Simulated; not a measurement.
Antiferromagnetic (type II) rock-salt NiO: properties by level of theory

Reference values: magnetic moment 1.64 μB (measured, temperature not stated, site moment of the metal atom, antiferromagnet; as tabulated in Liu et al. (2019), arXiv:1902.05025).

```json
[
 {"level (code)": "HSE06", "band gap (eV)": "4.54", "magnetic moment (μB)": "1.68"},
 {"level (code)": "PBE0", "band gap (eV)": "5.26", "magnetic moment (μB)": "1.68"},
 {"level (code)": "r²SCAN0", "band gap (eV)": "5.83", "magnetic moment (μB)": "1.72"},
 {"level (code)": "Hartree–Fock", "band gap (eV)": "14.27", "magnetic moment (μB)": "1.88"}
]
```

Computed values are for a static lattice. Computed magnetic moments are spin moments in a sphere around the Ni atom; the measured moment also holds an orbital part, which is not small in NiO, so close agreement is no proof of accuracy. Spin-polarised runs: HSE06 (opposed moments), PBE0 (opposed moments), r²SCAN0 (opposed moments), Hartree–Fock (opposed moments). Band gaps are at the measured cell, magnetic moments at each level's own relaxed cell. Cutoffs differ between the levels. The program's density-functional and Hartree–Fock values are scalar-relativistic unless marked +SOC, with PAW data made under PBE.

The program's density-functional and Hartree–Fock values are scalar-relativistic unless marked +SOC, with PAW data made under PBE.

The program is a quantum-chemistry and plane-wave code.
